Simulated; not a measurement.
# AlH− (doublet): one geometry, many settings at distance Al1–H2 = 1.706 Å

What do other methods and options give for AlH− (doublet) at this geometry, and how long do they take?

Program: an electronic-structure code, Gaussian basis. Level of theory: the settings change from run to run. These are calculated values, not measurements.

19 further runs of the same task are left out: 11 that didn't finish, 8 set aside as unsound or not needed.

### Step 1. The geometry

The geometry derives from a PBE0/def2-TZVPD stationary point (not a proven minimum). One bond is set to the value named and the two fragments are kept rigid.

2 atoms, charge -1, spin multiplicity 2.

Atoms are counted from 1 here; the program's logs count them from 0.

Bond lengths: Al1–H2 1.706 Å.

### Step 2. CASCI(3,6)/aug-cc-pVDZ

Input file in.yaml:

```yaml
crystal:
  periodic: [false, false, false]
  atoms:
    - {symbol: Al, position_ang: [0.000000, 0.000000, 0.000000]}
    - {symbol: H, position_ang: [0.000000, 0.000000, 1.706067]}
basis:
  gaussian: {orbitals: aug-cc-pVDZ}
total_charge: -1
magnetization: {spin_polarized: false, initial_magnetization: 1}
correlation: {active_space: {window: {electrons: 3, orbitals: 6}, fixed_orbitals: true}}
scf: {lower_state_search: off}
```

Command:

```sh
dft run in.yaml --threads 1 --pin off --events-out ev --progress --plain --max-ram 2393MiB
```

The program printed:

```text
Functional definition: HF
  name "HF"
  cite "Fock, Z. Phys. 61, 126 (1930) doi:10.1007/BF01340294"
  parent pbe
  exchange = exact_x
  correlation = 0
these checks for a lower state are left out or cut short: stability, starts, cluster_reference, orbital_swaps, neighbouring_geometries, increment
356 factors; integrals over basis functions are off by at most 5.8e-4 eV
mean field evaluation 1: about -6596.3268 eV, gradient 8.5e0 eV
mean field evaluation 2: about -6596.3274 eV, gradient 8.5e0 eV
mean field evaluation 4: about -6597.2493 eV, gradient 1.0e0 eV
mean field evaluation 8: about -6597.2892 eV, gradient 4.2e-3 eV
mean field -6597.28923417 eV, -242.4459075523 hartree, gradient 2.9e-6 eV, S^2 0.750000; 0 other end points of the search recorded, 0 dependent functions left out
reference -6597.28923417 eV, -242.4459075523 hartree; 8, 7 occupied and 28, 29 virtual orbitals, 356 factors
state -6597.35890338 eV, -242.4484678486 hartree
Total energy: -6597.35890338 eV, -242.4484678486 hartree
Checks for a lower state left out: stability, starts, cluster_reference, orbital_swaps, neighbouring_geometries, increment
```

Wall time 0.15 s (1 thread of Arm Neoverse V2, shared host).

From the report: 28 determinants; active occupations 1.99, 1.00, 0.01, 0.01, 0.00, 0.00.

### Step 3. HF/6-31G*

Input file in.yaml:

```yaml
crystal:
  periodic: [false, false, false]
  atoms:
    - {symbol: Al, position_ang: [0.000000, 0.000000, 0.000000]}
    - {symbol: H, position_ang: [0.000000, 0.000000, 1.706067]}
basis:
  gaussian: {orbitals: "6-31G*", fitting: {mean_field: def2-universal-jkfit}}
total_charge: -1
magnetization: {spin_polarized: true, initial_magnetization: 1}
hamiltonian: {xc: hf}
output: {orbitals: {seedname: orbitals}}
```

Launched as before.

The program printed:

```text
Functional definition: HF
  name "HF"
  cite "Fock, Z. Phys. 61, 126 (1930) doi:10.1007/BF01340294"
  parent pbe
  exchange = exact_x
  correlation = 0
146 factors; integrals over basis functions are off by at most 1.2e-1 eV
mean field evaluation 1: about -6596.1319 eV, gradient 4.8e0 eV
mean field evaluation 2: about -6596.4938 eV, gradient 1.7e0 eV
mean field evaluation 4: about -6596.5591 eV, gradient 2.1e-1 eV
mean field evaluation 8: about -6596.5526 eV, gradient 3.1e-1 eV
mean field evaluation 16: about -6596.1319 eV, gradient 4.8e0 eV
mean field evaluation 32: about -6590.0283 eV, gradient 8.7e0 eV
mean field evaluation 64: about -6596.5605 eV, gradient 3.6e-3 eV
mean field -6596.56122025 eV, -242.4191535345 hartree, gradient 7.0e-6 eV, S^2 0.800880; 3 other end points of the search recorded, 0 dependent functions left out
reference -6596.56122025 eV, -242.4191535345 hartree; 8, 7 occupied and 13, 14 virtual orbitals, 146 factors
Total energy: -6596.56122025 eV, -242.4191535345 hartree
```

It took 0.12 s on 1 thread of Arm Neoverse V2, shared host.

From the report: ⟨S²⟩ of the determinant 0.801 (pure doublet: 0.75).

### Step 4. BCCD on ROHF/cc-pVDZ

Input file in.yaml:

```yaml
crystal:
  periodic: [false, false, false]
  atoms:
    - {symbol: Al, position_ang: [0.000000, 0.000000, 0.000000]}
    - {symbol: H, position_ang: [0.000000, 0.000000, 1.706067]}
basis:
  gaussian: {orbitals: cc-pVDZ}
total_charge: -1
magnetization: {spin_polarized: false, initial_magnetization: 1}
correlation: {method: bccd, electrons: outside_noble_gas}
```

Same command.

The program printed:

```text
Functional definition: HF
  name "HF"
  cite "Fock, Z. Phys. 61, 126 (1930) doi:10.1007/BF01340294"
  parent pbe
  exchange = exact_x
  correlation = 0
224 factors; integrals over basis functions are off by at most 1.1e-3 eV
mean field evaluation 1: about -6596.5406 eV, gradient 6.2e0 eV
mean field evaluation 2: about -6596.5414 eV, gradient 6.2e0 eV
mean field evaluation 4: about -6596.9033 eV, gradient 4.4e-1 eV
mean field evaluation 8: about -6596.9051 eV, gradient 1.4e-4 eV
mean field evaluation 16: about -6596.7635 eV, gradient 2.5e0 eV
mean field evaluation 32: about -6596.9051 eV, gradient 5.6e-4 eV
mean field evaluation 64: about -6594.1219 eV, gradient 6.7e-1 eV
mean field -6596.90514987 eV, -242.4317927147 hartree, gradient 1.5e-6 eV, S^2 0.750000; 3 other end points of the search recorded, 0 dependent functions left out
mean field evaluation 96: about -6597.0036 eV, gradient 7.8e-3 eV
determinant -6596.90514987 eV, -242.4317927147 hartree, with singles and doubles -6599.14692915 eV, -242.5141765838 hartree
determinant -6594.14507018 eV, -242.3303616572 hartree, with singles and doubles -6596.50499630 eV, -242.4170873424 hartree
5 core orbitals not correlated: weight in the atoms' cores, before any rotation towards them, 1.000 or more for the frozen orbitals, at most 0.000 for the correlated occupied ones
reference -6596.90514987 eV, -242.4317927147 hartree; 3, 2 occupied and 15, 16 virtual orbitals, 224 factors
second order -1.59670833 eV of doubles, -0.04605164 eV of singles
cycle   1  -2.24329894 eV  change   -1.5e-3 eV  update   3.1e-3
cycle   2  -2.24197187 eV  change    1.3e-3 eV  update   8.6e-4
cycle   3  -2.24152777 eV  change    4.4e-4 eV  update   3.3e-4
cycle   4  -2.24154432 eV  change   -1.7e-5 eV  update   7.9e-5
cycle   5  -2.24154895 eV  change   -4.6e-6 eV  update   2.6e-5
cycle   6  -2.24154378 eV  change    5.2e-6 eV  update   1.0e-5
cycle   7  -2.24154508 eV  change   -1.3e-6 eV  update   3.9e-6
Total energy: -6599.14669495 eV, -242.5141679772 hartree
```

Run time: 0.36 s. Hardware: 1 thread of Arm Neoverse V2, shared host.

From the report: correlation -2.2415 eV; largest double amplitude 0.10.

### Step 5. CASSCF(3,4)/aug-cc-pVDZ

Input file in.yaml:

```yaml
crystal:
  periodic: [false, false, false]
  atoms:
    - {symbol: Al, position_ang: [0.000000, 0.000000, 0.000000]}
    - {symbol: H, position_ang: [0.000000, 0.000000, 1.706067]}
basis:
  gaussian: {orbitals: aug-cc-pVDZ}
total_charge: -1
magnetization: {spin_polarized: false, initial_magnetization: 1}
correlation: {active_space: {window: {electrons: 3, orbitals: 4}, states: [{multiplicity: 2, weights: [1, 0.5]}, {multiplicity: 4, weights: [1]}]}}
output: {forces: true}
```

Launched as before.

The program printed:

```text
Functional definition: HF
  name "HF"
  cite "Fock, Z. Phys. 61, 126 (1930) doi:10.1007/BF01340294"
  parent pbe
  exchange = exact_x
  correlation = 0
593 factors; integrals over basis functions are off by at most 1.7e-7 eV
mean field evaluation 1: about -6596.3275 eV, gradient 8.5e0 eV
mean field evaluation 2: about -6596.3272 eV, gradient 8.5e0 eV
mean field evaluation 4: about -6597.2486 eV, gradient 1.0e0 eV
mean field evaluation 8: about -6597.2892 eV, gradient 4.3e-3 eV
mean field evaluation 16: about -6594.8315 eV, gradient 4.9e-1 eV
mean field evaluation 32: about -6596.9991 eV, gradient 1.8e0 eV
mean field evaluation 64: about -6596.7387 eV, gradient 6.0e0 eV
mean field evaluation 96: about -6596.5157 eV, gradient 1.1e-4 eV
mean field -6597.28924322 eV, -242.4459078851 hartree, gradient 2.2e-6 eV, S^2 0.750000; 15 other end points of the search recorded, 0 dependent functions left out
reference -6597.28924322 eV, -242.4459078851 hartree; 8, 7 occupied and 28, 29 virtual orbitals, 593 factors
state -6597.66310130 eV, -242.4596469159 hartree
state -6597.47920961 eV, -242.4528890212 hartree
state -6596.64483662 eV, -242.4222263794 hartree
the calculation of the forces begins
Total energy: -6597.21901709 eV, -242.4433271224 hartree
Atom 0 at     0.000000     0.000000     0.000000 Å, force    -0.000000    -0.000000     0.496348 eV/Å
Atom 1 at     0.000000     0.000000     1.706067 Å, force     0.000000     0.000000    -0.496348 eV/Å
Dipole moment:     0.000000     0.000000     0.060942 e Å
```

Wall time 2.1 s (1 thread of Arm Neoverse V2, shared host).

From the report: 24 determinants; active occupations (of the averaged states) 1.55, 0.80, 0.62, 0.03.

### Step 6. CCSD(T) on UHF/cc-pVTZ-DK

Input file in.yaml:

```yaml
crystal:
  periodic: [false, false, false]
  atoms:
    - {symbol: Al, position_ang: [0.000000, 0.000000, 0.000000]}
    - {symbol: H, position_ang: [0.000000, 0.000000, 1.706067]}
basis:
  gaussian: {orbitals: cc-pVTZ-DK}
total_charge: -1
magnetization: {spin_polarized: true, initial_magnetization: 1}
correlation: {method: ccsd_t, electrons: outside_noble_gas, diis_vectors: 4}
```

Launched as before.

The program printed:

```text
Functional definition: HF
  name "HF"
  cite "Fock, Z. Phys. 61, 126 (1930) doi:10.1007/BF01340294"
  parent pbe
  exchange = exact_x
  correlation = 0
292 factors; integrals over basis functions are off by at most 1.6e-3 eV
mean field evaluation 1: about -6608.5968 eV, gradient 5.5e0 eV
mean field evaluation 2: about -6608.5994 eV, gradient 5.5e0 eV
mean field evaluation 4: about -6609.1246 eV, gradient 8.6e-1 eV
mean field evaluation 8: about -6609.1404 eV, gradient 6.3e-4 eV
mean field evaluation 16: about -6609.1520 eV, gradient 3.3e-1 eV
mean field evaluation 32: about -6609.1404 eV, gradient 1.2e-2 eV
mean field evaluation 64: about -6609.1331 eV, gradient 4.1e-1 eV
mean field evaluation 96: about -6609.1404 eV, gradient 1.6e-2 eV
mean field evaluation 128: about -6607.4315 eV, gradient 1.7e-3 eV
mean field evaluation 160: about -6606.5106 eV, gradient 7.4e-2 eV
mean field evaluation 192: about -6609.1220 eV, gradient 8.5e-1 eV
mean field evaluation 224: about -6607.4315 eV, gradient 1.8e-2 eV
mean field evaluation 256: about -6606.3032 eV, gradient 2.7e0 eV
mean field evaluation 288: about -6609.1404 eV, gradient 2.3e-2 eV
mean field evaluation 320: about -6606.9510 eV, gradient 2.7e0 eV
mean field evaluation 352: about -6606.5109 eV, gradient 2.9e-2 eV
mean field -6609.15413379 eV, -242.8819345714 hartree, gradient 3.4e-6 eV, S^2 0.945959; 12 other end points of the search recorded, 0 dependent functions left out
determinant -6609.15413379 eV, -242.8819345714 hartree, with singles and doubles -6611.70012284 eV, -242.9754979432 hartree
determinant -6607.43151698 eV, -242.8186295709 hartree, with singles and doubles -6609.89103415 eV, -242.9090151600 hartree
determinant -6607.23233605 eV, -242.8113098068 hartree, with singles and doubles -6609.69525571 eV, -242.9018204348 hartree
determinant -6606.51092917 eV, -242.7847985931 hartree, with singles and doubles -6609.14971833 eV, -242.8817723061 hartree
determinant -6605.92327494 eV, -242.7632026985 hartree, with singles and doubles -6608.61263421 eV, -242.8620348286 hartree
determinant -6605.90589047 eV, -242.7625638309 hartree, with singles and doubles -6608.64359178 eV, -242.8631724986 hartree
determinant -6609.14040333 eV, -242.8814299862 hartree, with singles and doubles -6611.72336716 eV, -242.9763521562 hartree
determinant -6609.15413379 eV, -242.8819345714 hartree, with singles and doubles -6611.65025407 eV, -242.9736652995 hartree
determinant -6609.14040333 eV, -242.8814299862 hartree, with singles and doubles -6611.65604389 eV, -242.9738780714 hartree
mean field evaluation 384: about -6609.1404 eV, gradient 2.0e-6 eV
5 core orbitals not correlated: weight in the atoms' cores, before any rotation towards them, 1.000 or more for the frozen orbitals, at most 0.000 for the correlated occupied ones
reference -6609.14040333 eV, -242.8814299862 hartree; 3, 2 occupied and 40, 41 virtual orbitals, 292 factors
second order -1.91169289 eV of doubles, -0.00000000 eV of singles
cycle   1  -2.51564083 eV  change   -2.8e-7 eV  update   1.5e-6
perturbative correction -0.07606779 eV, -0.0027954398 hartree
Total energy: -6611.73211196 eV, -242.9766735214 hartree
Relativity: scalar
```

Wall time 2.1 s (1 thread of Arm Neoverse V2, shared host).

From the report: ⟨S²⟩ of the determinant 0.781 (pure doublet: 0.75); correlation -2.5917 eV; T1 0.024; largest double amplitude 0.09.

(Continued in part 2 of 2.)
